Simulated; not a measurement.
With DFT-r²SCAN with PAW potentials, Bi2Te3 in the trigonal phase (R-3m; Bi on 6c, Te on 6c, Te on 3a) relaxes to a = 4.418 Å, c = 32.287 Å. Bi has 6 nearest neighbours from 3.07 Å (octahedral); Te on 6c has 3 nearest neighbours from 3.07 Å (trigonal pyramidal); Te on 3a has 6 nearest neighbours from 3.27 Å (octahedral). Against the elements it lies at -0.27 eV/atom, with no fitted shifts.

It is gapped at this level: 0.87 eV (direct). The valence maximum lies at Γ and the conduction minimum at Γ.

Measured, for comparison: a (Å) 4.386 [temperature not stated; as given in Xin Luo, Michael B. Sullivan, Su Ying Quek, Physical Review B (2012), arXiv:1308.1523] against 4.418; c (Å) 30.497 [temperature not stated; as given in Xin Luo, Michael B. Sullivan, Su Ying Quek, Physical Review B (2012), arXiv:1308.1523] against 32.287; ΔH_f (eV/atom) -0.16 [room temperature; 298 K; as given in Amanda Wang, Ryan Kingsbury, Matthew McDermott et al., Scientific Reports (2021), doi:10.1038/s41598-021-94550-5] against -0.27. The calculation is for a static lattice.

The r²SCAN relaxation kept the symmetry of its start. A crystal of weakly bound layers computed without a dispersion correction: the cell and the soft elastic constants depend strongly on that. The references are the lowest solids computed at this level, not always the standard phases. Spin–orbit coupling is left out wherever it is not named.

Potentials: the later of the program's two PAW sets.
